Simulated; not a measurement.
Task: C (graphite, P6_3/mmc) is relaxed with plane-wave PAW PBE+D3(BJ). What lattice parameters of the conventional cell result?

Result: a = 2.465 Å, c = 6.756 Å.

Task: Is it a metal or does it have a gap at this level?

Result: No gap at this level.

Measured, for comparison: c (Å) 6.670 [0 K or low temperature; as given in Kristian Berland, Øyvind Borck, Per Hyldgaard, Computer Physics Communications (2010), arXiv:1007.3305] against 6.756. The calculation is for a static lattice.

The PBE+D3(BJ) relaxation kept the symmetry of its start.

Potentials: the earlier of the program's two PAW sets.
